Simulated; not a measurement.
# NaS+ (triplet): one geometry, many settings

Aim: run NaS+ (triplet) at one geometry under a spread of methods and options, and see what each costs and gives.

Computed with an electronic-structure code, Gaussian basis. Level: the settings change from run to run.

17 further runs of the same task are left out: 6 for a known fault of the program, 4 that didn't finish, 7 set aside as unsound or not needed.

## (1) What is computed

The geometry is a PBE0/def2-TZVP stationary point (not a proven minimum).

2 atoms, charge 1, spin multiplicity 3.

Atoms are counted from 1 here; the program's logs count them from 0.

Bond lengths: S1–Na2 2.856 Å.

## (2) MP2 on ROHF/cc-pVDZ

File in.yaml:

```yaml
crystal:
  periodic: [false, false, false]
  atoms:
    - {symbol: S, position_ang: [0.000000, 0.000000, 0.000000]}
    - {symbol: Na, position_ang: [0.000000, 0.000000, 2.855900]}
basis:
  gaussian: {orbitals: cc-pVDZ}
total_charge: 1
magnetization: {spin_polarized: false, initial_magnetization: 2}
correlation: {method: mp2, electrons: outside_noble_gas}
accuracy: high
output: {forces: true}
```

On the command line:

```bash
dft run in.yaml --threads 1 --pin off --events-out ev --progress --plain --max-ram 2393MiB
```

Standard output:

```text
Functional definition: HF
  name "HF"
  cite "Fock, Z. Phys. 61, 126 (1930) doi:10.1007/BF01340294"
  parent pbe
  exchange = exact_x
  correlation = 0
685 factors; integrals over basis functions are off by at most 4.0e-9 eV
mean field evaluation 1: about -15215.7197 eV, gradient 9.8e0 eV
mean field evaluation 2: about -15215.7309 eV, gradient 9.8e0 eV
mean field evaluation 4: about -15216.0853 eV, gradient 5.1e-1 eV
mean field evaluation 8: about -15216.0865 eV, gradient 2.2e-4 eV
mean field evaluation 16: about -15215.5855 eV, gradient 8.5e-5 eV
mean field evaluation 32: about -15215.8221 eV, gradient 1.7e0 eV
mean field -15216.08645374 eV, -559.1808633411 hartree, gradient 6.7e-8 eV, S^2 2.000000; 7 other end points of the search recorded, 0 dependent functions left out
mean field evaluation 64: about -15216.2083 eV, gradient 1.6e-3 eV
10 core orbitals not correlated: weight in the atoms' cores, before any rotation towards them, 1.000 or more for the frozen orbitals, at most 0.000 for the correlated occupied ones
reference -15216.08645374 eV, -559.1808633411 hartree; 4, 2 occupied and 22, 24 virtual orbitals, 685 factors
second order -2.37143709 eV of doubles, -0.08131720 eV of singles
the calculation of the forces begins
Total energy: -15218.53920803 eV, -559.2710003987 hartree
Atom 0 at     0.000000     0.000000     0.000000 Å, force    -0.000000    -0.000000    -0.195965 eV/Å
Atom 1 at     0.000000     0.000000     2.855900 Å, force    -0.000000     0.000000     0.195965 eV/Å
Dipole moment:    -0.000000    -0.000000     1.402606 e Å
```

Run time: 1.7 s. Hardware: 1 thread of Arm Neoverse V1, shared host.

## (3) FCI/STO-3G

File in.yaml:

```yaml
crystal:
  periodic: [false, false, false]
  atoms:
    - {symbol: S, position_ang: [0.000000, 0.000000, 0.000000]}
    - {symbol: Na, position_ang: [0.000000, 0.000000, 2.855900]}
basis:
  gaussian: {orbitals: STO-3G}
total_charge: 1
magnetization: {spin_polarized: false, initial_magnetization: 2}
correlation: {method: fci, electrons: outside_noble_gas}
accuracy: high
```

Same command.

Standard output:

```text
Functional definition: HF
  name "HF"
  cite "Fock, Z. Phys. 61, 126 (1930) doi:10.1007/BF01340294"
  parent pbe
  exchange = exact_x
  correlation = 0
282 factors; integrals over basis functions are off by at most 5.9e-8 eV
mean field evaluation 1: about -15046.1244 eV, gradient 9.9e0 eV
mean field evaluation 2: about -15046.1274 eV, gradient 9.9e0 eV
mean field evaluation 4: about -15046.3878 eV, gradient 3.8e-1 eV
mean field evaluation 8: about -15046.3888 eV, gradient 8.3e-5 eV
mean field evaluation 16: about -15045.8034 eV, gradient 1.4e-6 eV
mean field evaluation 32: about -15046.3424 eV, gradient 5.3e-1 eV
mean field -15046.38882669 eV, -552.9445905723 hartree, gradient 1.0e-8 eV, S^2 2.000000; 7 other end points of the search recorded, 0 dependent functions left out
mean field evaluation 64: about -15046.4012 eV, gradient 7.9e-2 eV
determinant -15046.38882669 eV, -552.9445905723 hartree, with singles and doubles -15046.42815534 eV, -552.9460358734 hartree
determinant -15045.80343752 eV, -552.9230779169 hartree, with singles and doubles -15045.81798181 eV, -552.9236124097 hartree
10 core orbitals not correlated: weight in the atoms' cores, before any rotation towards them, 1.000 or more for the frozen orbitals, at most 0.000 for the correlated occupied ones
reference -15046.38882669 eV, -552.9445905723 hartree; 4, 2 occupied and 4, 6 virtual orbitals, 282 factors
state -15046.42876948 eV, -552.9460584426 hartree
Total energy: -15046.42876948 eV, -552.9460584426 hartree
```

Run time: 0.49 s. Hardware: 1 thread of Arm Neoverse V1, shared host.

From the report: 776 determinants, symmetry A2.

## (4) HF/def2-SVP

File in.yaml:

```yaml
crystal:
  periodic: [false, false, false]
  atoms:
    - {symbol: S, position_ang: [0.000000, 0.000000, 0.000000]}
    - {symbol: Na, position_ang: [0.000000, 0.000000, 2.855900]}
basis:
  gaussian: {orbitals: def2-SVP}
total_charge: 1
magnetization: {spin_polarized: true, initial_magnetization: 2}
hamiltonian: {xc: hf}
output: {orbitals: {seedname: orbitals}}
```

Same command.

Standard output:

```text
Functional definition: HF
  name "HF"
  cite "Fock, Z. Phys. 61, 126 (1930) doi:10.1007/BF01340294"
  parent pbe
  exchange = exact_x
  correlation = 0
293 factors; integrals over basis functions are off by at most 3.8e-4 eV
mean field evaluation 1: about -15210.6132 eV, gradient 9.0e0 eV
mean field evaluation 2: about -15210.6471 eV, gradient 8.7e0 eV
mean field evaluation 4: about -15211.1331 eV, gradient 5.8e-1 eV
mean field evaluation 8: about -15211.1415 eV, gradient 4.9e-3 eV
mean field evaluation 16: about -15210.8966 eV, gradient 1.3e0 eV
mean field evaluation 32: about -15209.4075 eV, gradient 1.2e1 eV
mean field evaluation 64: about -15211.1415 eV, gradient 1.3e-5 eV
mean field -15211.14152780 eV, -558.9991406645 hartree, gradient 1.3e-5 eV, S^2 2.008314; 3 other end points of the search recorded, 0 dependent functions left out
reference -15211.14152780 eV, -558.9991406645 hartree; 14, 12 occupied and 19, 21 virtual orbitals, 293 factors
Total energy: -15211.14152780 eV, -558.9991406645 hartree
```

Run time: 0.33 s. Hardware: 1 thread of Arm Neoverse V1, shared host.

From the report: ⟨S²⟩ of the determinant 2.008 (pure triplet: 2.00).

## (5) CCSD on ROHF/cc-pVDZ

File in.yaml:

```yaml
crystal:
  periodic: [false, false, false]
  atoms:
    - {symbol: S, position_ang: [0.000000, 0.000000, 0.000000]}
    - {symbol: Na, position_ang: [0.000000, 0.000000, 2.855900]}
basis:
  gaussian: {orbitals: cc-pVDZ}
total_charge: 1
magnetization: {spin_polarized: false, initial_magnetization: 2}
correlation: {method: ccsd, electrons: outside_noble_gas, diis_vectors: 12}
accuracy: high
scf: {omitted_lower_state_checks: [cluster_reference]}
```

Launched as before.

Standard output:

```text
Functional definition: HF
  name "HF"
  cite "Fock, Z. Phys. 61, 126 (1930) doi:10.1007/BF01340294"
  parent pbe
  exchange = exact_x
  correlation = 0
these checks for a lower state are left out or cut short: cluster_reference
685 factors; integrals over basis functions are off by at most 4.0e-9 eV
mean field evaluation 1: about -15215.7197 eV, gradient 9.8e0 eV
mean field evaluation 2: about -15215.7309 eV, gradient 9.8e0 eV
mean field evaluation 4: about -15216.0853 eV, gradient 5.1e-1 eV
mean field evaluation 8: about -15216.0865 eV, gradient 2.2e-4 eV
mean field evaluation 16: about -15215.5855 eV, gradient 8.5e-5 eV
mean field evaluation 32: about -15215.8221 eV, gradient 1.7e0 eV
mean field -15216.08645374 eV, -559.1808633411 hartree, gradient 6.7e-8 eV, S^2 2.000000; 7 other end points of the search recorded, 0 dependent functions left out
10 core orbitals not correlated: weight in the atoms' cores, before any rotation towards them, 1.000 or more for the frozen orbitals, at most 0.000 for the correlated occupied ones
reference -15216.08645374 eV, -559.1808633411 hartree; 4, 2 occupied and 22, 24 virtual orbitals, 685 factors
second order -2.37143709 eV of doubles, -0.08131720 eV of singles
cycle   1  -2.84340100 eV  change   -3.9e-1 eV  update   3.8e-2
cycle   2  -2.94191586 eV  change   -9.9e-2 eV  update   1.2e-2
cycle   3  -2.94823523 eV  change   -6.3e-3 eV  update   3.4e-3
cycle   4  -2.94846533 eV  change   -2.3e-4 eV  update   1.2e-3
cycle   5  -2.94837829 eV  change    8.7e-5 eV  update   6.3e-4
cycle   6  -2.94833597 eV  change    4.2e-5 eV  update   2.4e-4
cycle   7  -2.94836146 eV  change   -2.5e-5 eV  update   1.0e-4
cycle   8  -2.94838614 eV  change   -2.5e-5 eV  update   3.7e-5
cycle   9  -2.94838370 eV  change    2.4e-6 eV  update   1.1e-5
cycle  10  -2.94838323 eV  change    4.7e-7 eV  update   3.1e-6
cycle  11  -2.94838432 eV  change   -1.1e-6 eV  update   7.5e-7
cycle  12  -2.94838431 eV  change    8.7e-9 eV  update   2.5e-7
cycle  13  -2.94838415 eV  change    1.6e-7 eV  update   9.4e-8
cycle  14  -2.94838420 eV  change   -4.8e-8 eV  update   3.2e-8
cycle  15  -2.94838420 eV  change    4.7e-9 eV  update   1.4e-8
cycle  16  -2.94838420 eV  change  -5.8e-10 eV  update   9.3e-9
cycle  17  -2.94838410 eV  change    9.9e-8 eV  update   3.7e-8
cycle  18  -2.94838408 eV  change    1.5e-8 eV  update   1.1e-8
cycle  19  -2.94838408 eV  change   -1.3e-9 eV  update   2.5e-9
cycle  20  -2.94838408 eV  change  -3.4e-10 eV  update  7.3e-10
Total energy: -15219.03483782 eV, -559.2892144577 hartree
Checks for a lower state left out: cluster_reference
```

It took 1.2 s on 1 thread of Arm Neoverse V1, shared host.

From the report: correlation -2.9484 eV; T1 0.015; largest double amplitude 0.05.

## (6) CCSD(T)/cc-pVDZ

File in.yaml:

```yaml
crystal:
  periodic: [false, false, false]
  atoms:
    - {symbol: S, position_ang: [0.000000, 0.000000, 0.000000]}
    - {symbol: Na, position_ang: [0.000000, 0.000000, 2.855900]}
basis:
  gaussian: {orbitals: cc-pVDZ}
total_charge: 1
magnetization: {spin_polarized: false, initial_magnetization: 2}
hamiltonian: {xc: {name: B3LYP}, pseudopotentials: {relativity: scalar}}
correlation: {method: ccsd_t, electrons: all}
```

The command is unchanged.

Standard output:

```text
Functional definition: B3LYP
  name "B3LYP"
  cite "Stephens, Devlin, Chabalowski & Frisch, J. Phys. Chem. 98, 11623 (1994) doi:10.1021/j100096a001"
  cite "Becke, Phys. Rev. A 38, 3098 (1988) doi:10.1103/PhysRevA.38.3098"
  cite "Lee, Yang & Parr, Phys. Rev. B 37, 785 (1988) doi:10.1103/PhysRevB.37.785"
  cite "Vosko, Wilk & Nusair, Can. J. Phys. 58, 1200 (1980) doi:10.1139/p80-159"
  parameter a0 = 0.2
  parameter ax = 0.72
  parameter ac = 0.81
  exchange = (1 - a0 - ax)*slater_x + ax*b88_x + a0*exact_x
  correlation = (1 - ac)*vwn_rpa_c + ac*lyp_c
359 factors; integrals over basis functions are off by at most 4.1e-4 eV
mean field evaluation 1: about -15274.5438 eV, gradient 1.9e1 eV
mean field evaluation 2: about -15274.5561 eV, gradient 1.9e1 eV
mean field evaluation 4: about -15276.1888 eV, gradient 5.4e-1 eV
mean field evaluation 8: about -15276.1876 eV, gradient 8.4e-3 eV
mean field evaluation 16: about -15275.9023 eV, gradient 2.2e0 eV
mean field -15276.18761388 eV, -561.3895402382 hartree, gradient 7.6e-6 eV, S^2 2.000000; 2 other end points of the search recorded, 0 dependent functions left out
mean field evaluation 32: about -15247.5788 eV, gradient 1.5e-1 eV
reference -15247.33498877 eV, -560.3292258226 hartree; 14, 12 occupied and 22, 24 virtual orbitals, 359 factors
second order -2.61563642 eV of doubles, -0.18829022 eV of singles
cycle   1  -3.14871274 eV  change   -3.5e-1 eV  update   3.7e-2
cycle   2  -3.24027146 eV  change   -9.2e-2 eV  update   1.1e-2
cycle   3  -3.24605932 eV  change   -5.8e-3 eV  update   3.1e-3
cycle   4  -3.24694170 eV  change   -8.8e-4 eV  update   1.3e-3
cycle   5  -3.24702414 eV  change   -8.2e-5 eV  update   5.9e-4
cycle   6  -3.24692489 eV  change    9.9e-5 eV  update   2.7e-4
cycle   7  -3.24694221 eV  change   -1.7e-5 eV  update   1.1e-4
cycle   8  -3.24696930 eV  change   -2.7e-5 eV  update   4.0e-5
cycle   9  -3.24696817 eV  change    1.1e-6 eV  update   1.3e-5
perturbative correction -0.04684732 eV, -0.0017216074 hartree
Total energy: -15250.62880426 eV, -560.4502713092 hartree
Relativity: scalar
```

It took 3.9 s on 1 thread of Arm Neoverse V1, shared host.

From the report: correlation -3.2938 eV; T1 0.010; largest double amplitude 0.05. The orbitals are Kohn-Sham ones, so correlation energy and T1 don't compare with those on Hartree-Fock orbitals.

[end of part 1 of 2]
